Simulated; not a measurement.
# AlPNH (triplet): correlated methods under varied settings at a displaced geometry (v1)

Aim: run AlPNH (triplet) at one geometry under a spread of methods and options, and see what each costs and gives.

Method: the settings change from run to run; program: unnamed code, Gaussian basis.

29 further runs of the same task are left out: 10 for a known fault of the program, 9 that didn't finish, 10 set aside as unsound or not needed.

### Step 1. What is computed

The geometry is a PBE0/def2-TZVP stationary point (not a proven minimum) with its atoms shifted at random (size 0.040 Å).

4 atoms, charge 0, spin multiplicity 3.

Atoms are counted from 1 here; the program's logs count them from 0.

Bond lengths: N1–Al2 1.641 Å, N1–H4 0.977 Å, Al2–P3 2.304 Å. Angles: Al2–N1–H4 176.3°, N1–Al2–P3 177.6°.

As a file:

```xyz
4
AlHNP
N     0.0023   -0.0018    1.1526
Al    0.0015   -0.0180   -0.4886
P     0.0495    0.0413   -2.7913
H    -0.0533   -0.0215    2.1273
```

### Step 2. HF/cc-pVDZ

in.yaml

```yaml
crystal:
  periodic: [false, false, false]
  atoms:
    - {symbol: N, position_ang: [0.002337, -0.001845, 1.152559]}
    - {symbol: Al, position_ang: [0.001504, -0.017987, -0.488601]}
    - {symbol: P, position_ang: [0.049468, 0.041323, -2.791260]}
    - {symbol: H, position_ang: [-0.053309, -0.021491, 2.127302]}
basis:
  gaussian: {orbitals: cc-pVDZ}
magnetization: {spin_polarized: false, initial_magnetization: 2}
hamiltonian: {xc: hf}
output: {orbitals: {seedname: orbitals}}
```

Command:

```bash
$ dft run in.yaml --threads 1 --pin off --events-out ev --progress --plain --max-ram 2393MiB
```

Standard output:

```text
Functional definition: HF
  name "HF"
  cite "Fock, Z. Phys. 61, 126 (1930) doi:10.1007/BF01340294"
  parent pbe
  exchange = exact_x
  correlation = 0
554 factors; integrals over basis functions are off by at most 1.2e-3 eV
mean field evaluation 1: about -17343.2620 eV, gradient 4.9e1 eV
mean field evaluation 2: about -17343.2645 eV, gradient 4.9e1 eV
mean field evaluation 4: about -17347.4901 eV, gradient 2.5e1 eV
mean field evaluation 8: about -17350.3734 eV, gradient 3.9e-1 eV
mean field evaluation 16: about -17304.8978 eV, gradient 1.1e2 eV
mean field evaluation 32: about -17348.5940 eV, gradient 1.1e1 eV
mean field evaluation 64: about -17347.2549 eV, gradient 4.2e0 eV
mean field evaluation 96: about -17349.5785 eV, gradient 3.4e0 eV
mean field evaluation 128: about -17347.7734 eV, gradient 4.3e0 eV
mean field evaluation 160: about -17346.6773 eV, gradient 2.1e0 eV
mean field evaluation 192: about -17345.0193 eV, gradient 2.0e0 eV
mean field evaluation 224: about -17350.3697 eV, gradient 3.5e-1 eV
mean field -17350.37413491 eV, -637.6144889520 hartree, gradient 2.2e-5 eV, S^2 2.000000; 1 other end points of the search recorded, 0 dependent functions left out
reference -17350.37413491 eV, -637.6144889520 hartree; 19, 17 occupied and 36, 38 virtual orbitals, 554 factors
Total energy: -17350.37413491 eV, -637.6144889520 hartree
```

Run time: 1.8 s. Hardware: 1 thread of Arm Neoverse V2, shared host.

### Step 3. CCSD/cc-pVDZ

Edit in.yaml of step 2 so:

```diff
@@ -10,3 +10,4 @@
 magnetization: {spin_polarized: false, initial_magnetization: 2}
-hamiltonian: {xc: hf}
-output: {orbitals: {seedname: orbitals}}
+hamiltonian: {xc: {name: PBE0}}
+correlation: {method: ccsd, electrons: valence}
+accuracy: high
```

Same command.

Standard output, shortened:

```text
Functional definition: PBE0
  name "PBE0"
  cite "Adamo & Barone, J. Chem. Phys. 110, 6158 (1999) doi:10.1063/1.478522"
  cite "Perdew, Burke & Ernzerhof, Phys. Rev. Lett. 77, 3865 (1996) doi:10.1103/PhysRevLett.77.3865"
  parent pbe
[...]
1095 factors; integrals over basis functions are off by at most 3.2e-9 eV
[...]
mean field -17380.84332441 eV, -638.7342110135 hartree, gradient 9.3e-8 eV, S^2 2.000000; 2 other end points of the search recorded, 0 dependent functions left out
[...]
11 core orbitals not correlated: weight in the atoms' cores, before any rotation towards them, 1.000 or more for the frozen orbitals, at most 0.000 for the correlated occupied ones
reference -17349.75316112 eV, -637.5916685861 hartree; 8, 6 occupied and 36, 38 virtual orbitals, 1095 factors
second order -9.32082416 eV of doubles, -0.47341375 eV of singles
cycle   1  -8.89570849 eV  change    8.8e-1 eV  update   2.4e-1
[...]
cycle  30  -9.70018820 eV  change   7.9e-10 eV  update   1.3e-9
Total energy: -17359.45334932 eV, -637.9481439274 hartree
```

It took 19 s on 1 thread of Arm Neoverse V2, shared host.

From the report: correlation -9.7002 eV; T1 0.026; largest double amplitude 0.05. The orbitals are Kohn-Sham ones, so correlation energy and T1 don't compare with those on Hartree-Fock orbitals.

### Step 4. HF/STO-3G

in.yaml

```yaml
crystal:
  periodic: [false, false, false]
  atoms:
    - {symbol: N, position_ang: [0.002337, -0.001845, 1.152559]}
    - {symbol: Al, position_ang: [0.001504, -0.017987, -0.488601]}
    - {symbol: P, position_ang: [0.049468, 0.041323, -2.791260]}
    - {symbol: H, position_ang: [-0.053309, -0.021491, 2.127302]}
basis:
  gaussian: {orbitals: STO-3G}
magnetization: {spin_polarized: true, initial_magnetization: 2}
hamiltonian: {xc: hf}
output: {forces: true, orbitals: {seedname: orbitals}}
```

Same command.

Standard output, shortened:

```text
Functional definition: HF
  name "HF"
  cite "Fock, Z. Phys. 61, 126 (1930) doi:10.1007/BF01340294"
  parent pbe
[...]
264 factors; integrals over basis functions are off by at most 4.2e-5 eV
[...]
mean field -17146.06086789 eV, -630.1061148774 hartree, gradient 1.8e-8 eV, S^2 2.418677; 3 other end points of the search recorded, 0 dependent functions left out
[...]
reference -17146.06086789 eV, -630.1061148774 hartree; 19, 17 occupied and 5, 7 virtual orbitals, 264 factors
Total energy: -17146.06086789 eV, -630.1061148774 hartree
Atom 0 at     0.002337    -0.001845     1.152559 Å, force     0.342069     0.208175    -6.718867 eV/Å
Atom 1 at     0.001504    -0.017987    -0.488601 Å, force    -0.136871    -0.116114     1.986529 eV/Å
Atom 2 at     0.049468     0.041323    -2.791260 Å, force     0.013380     0.018113     2.177466 eV/Å
Atom 3 at    -0.053309    -0.021491     2.127302 Å, force    -0.218577    -0.110174     2.554872 eV/Å
Dipole moment:    -0.005218     0.001246    -0.311154 e Å
```

Wall time 0.75 s (1 thread of Arm Neoverse V2, shared host).

From the report: ⟨S²⟩ of the determinant 2.419 (pure triplet: 2.00).

### Step 5. BCCD(T)/6-31G

Edit in.yaml of step 4 so:

```diff
@@ -8,5 +8,6 @@
 basis:
-  gaussian: {orbitals: STO-3G}
+  gaussian: {orbitals: 6-31G}
 magnetization: {spin_polarized: true, initial_magnetization: 2}
-hamiltonian: {xc: hf}
-output: {forces: true, orbitals: {seedname: orbitals}}
+hamiltonian: {xc: {name: PBE0}}
+correlation: {method: bccd_t, electrons: valence}
+scf: {lower_state_search: light}
```

Same command.

Standard output, shortened:

```text
Functional definition: PBE0
  name "PBE0"
  cite "Adamo & Barone, J. Chem. Phys. 110, 6158 (1999) doi:10.1063/1.478522"
  cite "Perdew, Burke & Ernzerhof, Phys. Rev. Lett. 77, 3865 (1996) doi:10.1103/PhysRevLett.77.3865"
  parent pbe
[...]
442 factors; integrals over basis functions are off by at most 2.2e-4 eV
[...]
mean field -17378.99643811 eV, -638.6663391938 hartree, gradient 6.2e-6 eV, S^2 2.055721; 2 other end points of the search recorded, 0 dependent functions left out
11 core orbitals not correlated: weight in the atoms' cores, before any rotation towards them, 1.000 or more for the frozen orbitals, at most 0.000 for the correlated occupied ones
reference -17347.78467921 eV, -637.5193282100 hartree; 8, 6 occupied and 18, 20 virtual orbitals, 442 factors
second order -5.74840776 eV of doubles, -0.34464527 eV of singles
cycle   1  -5.19553164 eV  change    8.8e-1 eV  update   2.0e-1
[...]
cycle  15  -5.81951964 eV  change   -9.6e-7 eV  update   1.1e-5
perturbative correction -0.33378997 eV, -0.0122665553 hartree
Total energy: -17353.93798882 eV, -637.7454581674 hartree
```

Run time: 2.4 s. Hardware: 1 thread of Arm Neoverse V2, shared host.

From the report: ⟨S²⟩ of the determinant 2.056 (pure triplet: 2.00); correlation -6.1533 eV; largest double amplitude 0.05.

### Step 6. BCCD(T)/cc-pVDZ

in.yaml

```yaml
crystal:
  periodic: [false, false, false]
  atoms:
    - {symbol: N, position_ang: [0.002337, -0.001845, 1.152559]}
    - {symbol: Al, position_ang: [0.001504, -0.017987, -0.488601]}
    - {symbol: P, position_ang: [0.049468, 0.041323, -2.791260]}
    - {symbol: H, position_ang: [-0.053309, -0.021491, 2.127302]}
basis:
  gaussian: {orbitals: cc-pVDZ, fitting: {mean_field: def2-universal-jkfit}}
magnetization: {spin_polarized: false, initial_magnetization: 2}
hamiltonian: {xc: {name: PBE0}}
correlation: {method: bccd_t, electrons: outside_noble_gas}
scf: {lower_state_search: off}
```

The command is unchanged.

Standard output, shortened:

```text
Functional definition: PBE0
  name "PBE0"
  cite "Adamo & Barone, J. Chem. Phys. 110, 6158 (1999) doi:10.1063/1.478522"
  cite "Perdew, Burke & Ernzerhof, Phys. Rev. Lett. 77, 3865 (1996) doi:10.1103/PhysRevLett.77.3865"
  parent pbe
[...]
351 factors; integrals over basis functions are off by at most 1.8e-1 eV
[...]
mean field -17380.84367730 eV, -638.7342239818 hartree, gradient 9.0e-6 eV, S^2 2.000000; 0 other end points of the search recorded, 0 dependent functions left out
11 core orbitals not correlated: weight in the atoms' cores, before any rotation towards them, 1.000 or more for the frozen orbitals, at most 0.000 for the correlated occupied ones
reference -17349.75178023 eV, -637.5916178393 hartree; 8, 6 occupied and 36, 38 virtual orbitals, 351 factors
second order -9.32088650 eV of doubles, -0.47341614 eV of singles
cycle   1  -8.86931049 eV  change    9.0e-1 eV  update   2.4e-1
[...]
cycle  16  -9.71676751 eV  change    3.5e-6 eV  update   5.5e-6
perturbative correction -0.48006242 eV, -0.0176419686 hartree
Total energy: -17359.94861017 eV, -637.9663444278 hartree
Checks for a lower state left out: stability, starts, cluster_reference, orbital_swaps, neighbouring_geometries, increment
```

Wall time 2.5 s (1 thread of Arm Neoverse V2, shared host).

From the report: correlation -10.1968 eV; largest double amplitude 0.05.

### Step 7. CCSD(T) on UHF/cc-pVDZ

in.yaml

```yaml
crystal:
  periodic: [false, false, false]
  atoms:
    - {symbol: N, position_ang: [0.002337, -0.001845, 1.152559]}
    - {symbol: Al, position_ang: [0.001504, -0.017987, -0.488601]}
    - {symbol: P, position_ang: [0.049468, 0.041323, -2.791260]}
    - {symbol: H, position_ang: [-0.053309, -0.021491, 2.127302]}
basis:
  gaussian: {orbitals: cc-pVDZ}
magnetization: {spin_polarized: true, initial_magnetization: 2}
correlation: {method: ccsd_t, electrons: outside_noble_gas}
scf: {lower_state_search: off}
```

Launched as before.

Standard output, shortened:

```text
Functional definition: HF
  name "HF"
  cite "Fock, Z. Phys. 61, 126 (1930) doi:10.1007/BF01340294"
  parent pbe
[...]
554 factors; integrals over basis functions are off by at most 1.2e-3 eV
[...]
mean field -17350.56322119 eV, -637.6214377447 hartree, gradient 1.7e-6 eV, S^2 2.158866; 0 other end points of the search recorded, 0 dependent functions left out
11 core orbitals not correlated: weight in the atoms' cores, before any rotation towards them, 1.000 or more for the frozen orbitals, at most 0.000 for the correlated occupied ones
reference -17350.56322119 eV, -637.6214377447 hartree; 8, 6 occupied and 36, 38 virtual orbitals, 554 factors
second order -8.24022978 eV of doubles, -0.00000000 eV of singles
cycle   1  -8.48157454 eV  change   -2.4e-1 eV  update   1.3e-1
[...]
cycle  16  -9.04555322 eV  change    6.1e-6 eV  update   5.4e-6
perturbative correction -0.40894407 eV, -0.0150284172 hartree
Total energy: -17360.01771848 eV, -637.9688841115 hartree
Checks for a lower state left out: stability, starts, cluster_reference, orbital_swaps, neighbouring_geometries, increment
```

Wall time 1.9 s (1 thread of Arm Neoverse V2, shared host).

From the report: ⟨S²⟩ of the determinant 2.159 (pure triplet: 2.00); correlation -9.4545 eV; T1 0.039; largest double amplitude 0.06.

### Step 8. CASSCF(8,6)/STO-3G

Edit in.yaml of step 7 so:

```diff
@@ -8,5 +8,4 @@
 basis:
-  gaussian: {orbitals: cc-pVDZ}
-magnetization: {spin_polarized: true, initial_magnetization: 2}
-correlation: {method: ccsd_t, electrons: outside_noble_gas}
-scf: {lower_state_search: off}
+  gaussian: {orbitals: STO-3G}
+magnetization: {spin_polarized: false, initial_magnetization: 2}
+correlation: {active_space: {window: {electrons: 8, orbitals: 6}}}
```

Same command.

Standard output:

```text
Functional definition: HF
  name "HF"
  cite "Fock, Z. Phys. 61, 126 (1930) doi:10.1007/BF01340294"
  parent pbe
  exchange = exact_x
  correlation = 0
264 factors; integrals over basis functions are off by at most 4.2e-5 eV
mean field evaluation 1: about -17139.8889 eV, gradient 3.7e1 eV
mean field evaluation 2: about -17139.9080 eV, gradient 3.7e1 eV
mean field evaluation 4: about -17143.2411 eV, gradient 2.1e1 eV
mean field evaluation 8: about -17145.8338 eV, gradient 7.2e-1 eV
mean field evaluation 16: about -17144.7828 eV, gradient 3.5e0 eV
mean field evaluation 32: about -17145.0177 eV, gradient 2.7e-4 eV
mean field evaluation 64: about -17099.8495 eV, gradient 8.2e1 eV
mean field -17145.83241776 eV, -630.0977194901 hartree, gradient 1.5e-6 eV, S^2 2.000000; 2 other end points of the search recorded, 0 dependent functions left out
reference -17145.83241776 eV, -630.0977194901 hartree; 19, 17 occupied and 5, 7 virtual orbitals, 264 factors
state -17146.58955355 eV, -630.1255437172 hartree
Total energy: -17146.58955355 eV, -630.1255437172 hartree
```

Wall time 0.99 s (1 thread of Arm Neoverse V2, shared host).

From the report: 225 determinants; active occupations 2.00, 1.99, 1.89, 1.00, 1.00, 0.11.

### Step 9. BCCD on ROHF/cc-pVDZ

Edit in.yaml of step 8 so:

```diff
@@ -8,4 +8,6 @@
 basis:
-  gaussian: {orbitals: STO-3G}
+  gaussian: {orbitals: cc-pVDZ}
 magnetization: {spin_polarized: false, initial_magnetization: 2}
-correlation: {active_space: {window: {electrons: 8, orbitals: 6}}}
+hamiltonian: {pseudopotentials: {relativity: scalar}}
+correlation: {method: bccd, electrons: valence}
+accuracy: high
```

Launched as before.

Standard output, shortened:

```text
Functional definition: HF
  name "HF"
  cite "Fock, Z. Phys. 61, 126 (1930) doi:10.1007/BF01340294"
  parent pbe
[...]
1093 factors; integrals over basis functions are off by at most 3.5e-9 eV
[...]
mean field -17381.70304890 eV, -638.7658053055 hartree, gradient 2.5e-8 eV, S^2 2.000000; 18 other end points of the search recorded, 0 dependent functions left out
[...]
determinant -17381.70304890 eV, -638.7658053055 hartree, with singles and doubles -17390.92297748 eV, -639.1046314315 hartree
determinant -17381.26253777 eV, -638.7496168203 hartree, with singles and doubles -17390.21951356 eV, -639.0787796090 hartree
determinant -17381.10162002 eV, -638.7437032020 hartree, with singles and doubles -17389.62392183 eV, -639.0568920167 hartree
determinant -17381.09915828 eV, -638.7436127347 hartree, with singles and doubles -17389.62175198 eV, -639.0568122763 hartree
[...]
determinant -17379.37292407 eV, -638.6801747975 hartree, with singles and doubles -17388.57636042 eV, -639.0183948452 hartree
determinant -17379.37288816 eV, -638.6801734780 hartree, with singles and doubles -17388.57612243 eV, -639.0183860989 hartree
determinant -17381.70304890 eV, -638.7658053055 hartree, with singles and doubles -17390.93623309 eV, -639.1051185663 hartree
determinant -17380.83578990 eV, -638.7339341252 hartree, with singles and doubles -17390.86550676 eV, -639.1025194215 hartree
11 core orbitals not correlated: weight in the atoms' cores, before any rotation towards them, 1.000 or more for the frozen orbitals, at most 0.000 for the correlated occupied ones
reference -17381.70304890 eV, -638.7658053055 hartree; 8, 6 occupied and 36, 38 virtual orbitals, 1093 factors
second order -8.48380113 eV of doubles, -0.08401499 eV of singles
cycle   1  -9.12250945 eV  change    1.1e-1 eV  update   4.8e-2
[...]
cycle  33  -9.17837945 eV  change  -5.7e-10 eV  update   1.1e-9
Total energy: -17390.88142834 eV, -639.1031045287 hartree
Relativity: scalar
```

Run time: 45 s. Hardware: 1 thread of Arm Neoverse V2, shared host; peak memory 0.29 GiB.

From the report: correlation -9.1784 eV; largest double amplitude 0.05.

### Step 10. BCCD on UHF/6-31G

Edit in.yaml of step 9 so:

```diff
@@ -8,6 +8,5 @@
 basis:
-  gaussian: {orbitals: cc-pVDZ}
-magnetization: {spin_polarized: false, initial_magnetization: 2}
-hamiltonian: {pseudopotentials: {relativity: scalar}}
+  gaussian: {orbitals: 6-31G}
+magnetization: {spin_polarized: true, initial_magnetization: 2}
+hamiltonian: {pseudopotentials: {relativity: none}}
 correlation: {method: bccd, electrons: valence}
-accuracy: high
```

The command is unchanged.

Standard output, shortened:

```text
Functional definition: HF
  name "HF"
  cite "Fock, Z. Phys. 61, 126 (1930) doi:10.1007/BF01340294"
  parent pbe
[...]
442 factors; integrals over basis functions are off by at most 2.2e-4 eV
[...]
mean field -17348.39196999 eV, -637.5416457347 hartree, gradient 1.3e-6 eV, S^2 2.408991; 25 other end points of the search recorded, 0 dependent functions left out
determinant -17348.39196999 eV, -637.5416457347 hartree, with singles and doubles -17353.73073694 eV, -637.7378418015 hartree
determinant -17348.37150433 eV, -637.5408936355 hartree, with singles and doubles -17353.74254752 eV, -637.7382758324 hartree
determinant -17347.53866468 eV, -637.5102873430 hartree, with singles and doubles -17352.16052431 eV, -637.6801375515 hartree
determinant -17347.53859301 eV, -637.5102847093 hartree, with singles and doubles -17352.16044010 eV, -637.6801344568 hartree
[...]
determinant -17344.92404173 eV, -637.4142017217 hartree, with singles and doubles -17349.05185989 eV, -637.5658962413 hartree
determinant -17348.39196999 eV, -637.5416457347 hartree, with singles and doubles -17353.76055965 eV, -637.7389377659 hartree
determinant -17348.37150433 eV, -637.5408936355 hartree, with singles and doubles -17353.74893079 eV, -637.7385104132 hartree
11 core orbitals not correlated: weight in the atoms' cores, before any rotation towards them, 1.000 or more for the frozen orbitals, at most 0.000 for the correlated occupied ones
reference -17348.39196999 eV, -637.5416457347 hartree; 8, 6 occupied and 18, 20 virtual orbitals, 442 factors
second order -4.39656539 eV of doubles, -0.00000000 eV of singles
cycle   1  -5.16722302 eV  change    2.0e-1 eV  update   6.6e-2
[...]
cycle  16  -5.28179425 eV  change    1.8e-6 eV  update   1.3e-5
WARN: the results are in doubt because among natural orbitals full CI differs from the method by -0.255 eV
Total energy: -17353.67376424 eV, -637.7357480933 hartree
In doubt: among natural orbitals full CI differs from the method by -0.255 eV
```

Wall time 19 s (1 thread of Arm Neoverse V2, shared host).

From the report: ⟨S²⟩ of the determinant 2.409 (pure triplet: 2.00); correlation -5.2818 eV; largest double amplitude 0.05. Mind the lines of doubt at the end of the log.

### Step 11. The runs in one table

 † marks a result that the program doubts.

| level | correlated | functions | energy (eV) | time |
| --- | --- | --- | --- | --- |
| HF/cc-pVDZ |  | 55 | -17350.3741 | 1.8 s |
| CCSD/cc-pVDZ (on PBE0 orbitals) | valence | 55 | -17359.4533 | 19 s |
| HF/STO-3G |  | 24 | -17146.0609 | 0.75 s |
| BCCD(T)/6-31G (on PBE0 orbitals) | valence | 37 | -17353.9380 | 2.4 s |
| BCCD(T)/cc-pVDZ (on PBE0 orbitals) | outside noble gas | 55 | -17359.9486 | 2.5 s |
| CCSD(T) on UHF/cc-pVDZ | outside noble gas | 55 | -17360.0177 | 1.9 s |
| CASSCF(8,6)/STO-3G |  | 24 | -17146.5896 | 0.99 s |
| BCCD on ROHF/cc-pVDZ (relativity set) | valence | 55 | -17390.8814 | 45 s |
| BCCD on UHF/6-31G † | valence | 37 | -17353.6738 | 19 s |

### Step 12. Summary of results

| quantity | value |
| --- | --- |
| runs | 9 |
| quickest | HF/STO-3G, 0.75 s |
| slowest | BCCD on ROHF/cc-pVDZ (relativity set), 45 s |

What this shows: Total energies in different bases, with other cores or another treatment of relativity can't be set against each other. BCCD on ROHF/cc-pVDZ (relativity set) took 60 times as long as HF/STO-3G; the jobs differ in more than the method.
